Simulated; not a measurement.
GeO2 (rutile): measured values beside static-lattice DFT from the program (plane waves, PAW), each functional on its own relaxed cell.

Basis and source of the measured values:
- a: temperature not stated; as given in Shoichiro Saito, Tomoya Ono, Japanese Journal of Applied Physics (2011), arXiv:1008.4998
- c: room temperature; as given in Zenji Hiroi, Progress in Solid State Chemistry (2015), arXiv:1503.02262
- gap: direct (forbidden), UV absorption; temperature not stated; as given in Kelsey A. Mengle, Sieun Chae, Emmanouil Kioupakis, Journal of Applied Physics (2019), arXiv:1905.10301

```tsv
quantity	measured	PBE	r²SCAN
a (Å)	4.397	4.488	___
c (Å)	2.862	2.905	___
gap (eV)	4.68	1.22	___
```

Q: Fill in the missing entries.

A: 
- a (Å), r²SCAN: 4.412
- c (Å), r²SCAN: 2.871
- gap (eV), r²SCAN: 2.49

Where the basis is not the static lattice, differences also hold thermal and zero-point effects, which the calculations leave out.

All cells were relaxed under the symmetry of their starts (and spin orders); stability against distortions was not tested throughout. Scalar-relativistic: spin–orbit coupling is off unless named, which matters more the heavier the elements.

Potentials: the earlier of the program's two PAW sets. The files were generated under PBE; for other functionals the program regenerates the frozen cores, and for LDA and PBEsol the local potential too.

The program is a plane-wave DFT code.
